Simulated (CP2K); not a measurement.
# AM1 run of C3H6O (SMILES CC1CO1)

Aim: the vertical singlet–triplet gap of C3H6O at AM1, from 2 runs. 

The results are computed with CP2K 2026.2.

3 further runs of the same task are left out: 1 that didn't finish, 2 set aside as unsound or not needed.

**What was measured.**

NIST CCCBDB quotes, for the gas: dipole moment 2.01 D.

The results are compared with them further down.

## 1. The molecule

C3H6O has 10 atoms, charge 0, and is taken as a singlet. SMILES: `CC1CO1`. The shape is that of a PBE0-D4/def2-TZVP optimisation.

Bond lengths: C1–C2 1.495 Å, C2–C3 1.459 Å, C2–O4 1.420 Å, C3–O4 1.418 Å, C1–H5 1.091 Å, C1–H6 1.093 Å, C1–H7 1.093 Å, C2–H8 1.090 Å, C3–H9 1.088 Å, C3–H10 1.087 Å. Some angles: C1–C2–C3 122.2°, C1–C2–O4 116.7°, C3–C2–O4 59.0°, C2–C3–O4 59.1°, C2–O4–C3 61.9°, C1–C2–H8 115.7°, C3–C2–H8 117.1°, O4–C2–H8 113.3°, C2–C1–H5 110.5°, C2–C1–H6 110.6°.

## 2. A single-point energy at AM1

molecule.xyz

```xyz
10

C      0.210800     0.403200    -1.162600
C      0.448800    -0.233800     0.169000
C     -0.546800    -0.202400     1.234900
O     -0.330600    -1.380700     0.475800
H     -0.858600     0.462700    -1.372600
H      0.629100     1.412900    -1.185300
H      0.685000    -0.176600    -1.958300
H      1.492600    -0.328400     0.468200
H     -1.496300     0.297800     1.056000
H     -0.234000    -0.254600     2.274900
```

run.inp

```
&GLOBAL
  PROJECT_NAME run
  RUN_TYPE ENERGY
  PRINT_LEVEL MEDIUM
&END GLOBAL
&FORCE_EVAL
  METHOD Quickstep
  &DFT
    CHARGE 0
    MULTIPLICITY 1
    ! Quickstep
    &QS
      METHOD AM1
      EPS_DEFAULT 1.0E-10
      &SE
        &COULOMB
          CUTOFF [angstrom] 50
          RC_RANGE [angstrom] 0
        &END COULOMB
        &EXCHANGE
          CUTOFF [angstrom] 50
          RC_RANGE [angstrom] 0
        &END EXCHANGE
      &END SE
    &END QS
    &POISSON
      PERIODIC NONE
      POISSON_SOLVER ANALYTIC
    &END POISSON
    ! SCF settings
    &SCF
      SCF_GUESS ATOMIC
      EPS_SCF 1.0E-06
      MAX_SCF 40
      &OT ON
        MINIMIZER DIIS
        PRECONDITIONER FULL_ALL
      &END OT
      &OUTER_SCF
        EPS_SCF 1.0E-06
        MAX_SCF 10
      &END OUTER_SCF
    &END SCF
    ! extra output
    &PRINT
      &MOMENTS
        PERIODIC F
        REFERENCE COM
        MAX_MOMENT 1
      &END MOMENTS
      &MO_CUBES
        NLUMO 1
        NHOMO -1
        WRITE_CUBE F
      &END MO_CUBES
      &HIRSHFELD OFF
      &END HIRSHFELD
    &END PRINT
  &END DFT
  ! atoms, cell and kinds
  &SUBSYS
    ! box in angstrom
    &CELL
      ABC [angstrom] 15 14.8 16.2
      PERIODIC NONE
    &END CELL
    &TOPOLOGY
      COORD_FILE_NAME molecule.xyz
      COORD_FILE_FORMAT XYZ
      &CENTER_COORDINATES
      &END CENTER_COORDINATES
    &END TOPOLOGY
  &END SUBSYS
&END FORCE_EVAL
```

On the command line:

```sh
$ OMP_NUM_THREADS=1 cp2k.psmp -i run.inp -o run.out
```

What it wrote, cut to the lines that bear on the results:

```text
CP2K| version string:                                       CP2K version 2026.2
[...]
 GLOBAL| Method name                                                        CP2K
[...]
 GLOBAL| Run type                                                         ENERGY
[...]
                             - Atoms:                                         10
[...]
                             - Spherical basis functions:                     22
[...]
 Number of electrons:                                                         24
[...]
     1 OT DIIS     0.15E+00    0.0     0.39275401       -23.6802198180 -2.37E+01
[...]
     4 OT DIIS     0.15E+00    0.0     0.00000036       -28.8801887954 -1.55E-10
  *** SCF run converged in     4 steps ***
  Core-core repulsion energy [eV]:                           1633.44413633767022
  Core Hamiltonian energy [eV]:                             -1242.05820110966329
  Two-electron integral energy [eV]:                        -2354.51167677619333
  Electronic energy [eV]:                                   -2419.31403949775995
  Total energy [eV]:                                         -785.86990316008973
  Atomic reference energy [eV]:                               785.29579831921501
  Heat of formation [kcal/mol]:                               -13.23917319245252
[...]
 SE_DIPOLE| Moment [Debye]         -0.44920654      -1.88499963      -0.14524795
 SE_DIPOLE| Derivative [a.u.]       0.00000000       0.00000000       0.00000000
 *** WARNING in qs_scf_post_se.F:140 :: Printing of MO cube files not ***
 *** implemented for Semi-Empirical method.                           ***
 ENERGY| Total FORCE_EVAL ( QS ) energy [hartree]            -28.880188795350172
[...]
```

Run time: 0.46 s. Hardware: 1 thread of Arm Neoverse V2, shared host.

## 3. The triplet, same level

molecule.xyz is that of step 2.

molecule.inp

```
&GLOBAL
  PROJECT_NAME molecule
  RUN_TYPE ENERGY
  PRINT_LEVEL MEDIUM
&END GLOBAL

&FORCE_EVAL
  METHOD QS
  &DFT
    CHARGE 0
    MULTIPLICITY 3
    UKS T
    # Quickstep
    &QS
      METHOD AM1
      EPS_DEFAULT 1.0E-10
      &SE
        &COULOMB
          CUTOFF [angstrom] 50
          RC_RANGE [angstrom] 0
        &END COULOMB
        &EXCHANGE
          CUTOFF [angstrom] 50
          RC_RANGE [angstrom] 0
        &END EXCHANGE
      &END SE
    &END QS
    # cluster boundary conditions
    &POISSON
      PERIODIC NONE
      POISSON_SOLVER ANALYTIC
    &END POISSON
    # SCF settings
    &SCF
      SCF_GUESS ATOMIC
      EPS_SCF 1.0E-06
      MAX_SCF 40
      &OT ON
        MINIMIZER DIIS
        PRECONDITIONER FULL_ALL
      &END OT
      &OUTER_SCF
        EPS_SCF 1.0E-06
        MAX_SCF 10
      &END OUTER_SCF
    &END SCF
    &PRINT
      &MOMENTS
        PERIODIC F
        REFERENCE COM
        MAX_MOMENT 1
      &END MOMENTS
      &MO_CUBES
        NLUMO 1
        NHOMO -1
        WRITE_CUBE F
      &END MO_CUBES
      &HIRSHFELD OFF
      &END HIRSHFELD
    &END PRINT
  &END DFT
  # structure
  &SUBSYS
    # box in angstrom
    &CELL
      ABC [angstrom] 15 14.8 16.2
      PERIODIC NONE
    &END CELL
    &TOPOLOGY
      COORD_FILE_NAME molecule.xyz
      COORD_FILE_FORMAT XYZ
      &CENTER_COORDINATES
      &END CENTER_COORDINATES
    &END TOPOLOGY
  &END SUBSYS
&END FORCE_EVAL
```

On the command line:

```sh
$ OMP_NUM_THREADS=1 cp2k.psmp -i molecule.inp > molecule.out 2>&1
```

What it wrote, cut to the lines that bear on the results:

```text
CP2K| version string:                                       CP2K version 2026.2
[...]
 GLOBAL| Method name                                                        CP2K
[...]
 GLOBAL| Run type                                                         ENERGY
[...]
                             - Atoms:                                         10
[...]
                             - Spherical basis functions:                     22
[...]
 Number of electrons:                                                         13
[...]
     1 OT DIIS     0.15E+00    0.0     0.21222175       -23.5583969622 -2.36E+01
[...]
    34 OT DIIS     0.15E+00    0.0     0.00000099       -28.7155802986 -2.86E-11
  *** SCF run converged in    34 steps ***
  Core-core repulsion energy [eV]:                           1633.44413633767022
  Core Hamiltonian energy [eV]:                             -1226.37075845949880
  Two-electron integral energy [eV]:                        -2376.92811209240062
  Electronic energy [eV]:                                   -2414.83481450569934
  Total energy [eV]:                                         -781.39067816802890
  Atomic reference energy [eV]:                               785.29579831921501
  Heat of formation [kcal/mol]:                                90.05421717071852
[...]
 SE_DIPOLE| Moment [Debye]         -0.07059655      -0.69053962      -0.18200049
 SE_DIPOLE| Derivative [a.u.]       0.00000000       0.00000000       0.00000000
 *** WARNING in qs_scf_post_se.F:140 :: Printing of MO cube files not ***
 *** implemented for Semi-Empirical method.                           ***
 ENERGY| Total FORCE_EVAL ( QS ) energy [hartree]            -28.715580298565413
[...]
```

Wall time 1.1 s (1 thread of Arm Neoverse V2, shared host).

## 4. What came out

Level: AM1.

| quantity | value |
| --- | --- |
| singlet: total energy | -28.88019 Eh |
| singlet: dipole moment | 1.94 D |
| singlet: heat of formation | -13.2 kcal/mol |
| triplet: total energy | -28.71558 Eh |
| triplet: dipole moment | 0.72 D |
| triplet: heat of formation | 90.1 kcal/mol |
| vertical energy of the triplet above the singlet | 4.479 eV |

**Reading.** At this shape the triplet lies 4.48 eV (432 kJ/mol) above the singlet. The measured dipole moment is 2.01 D (NIST CCCBDB); the computed value is 0.07 D (3 %) too low.
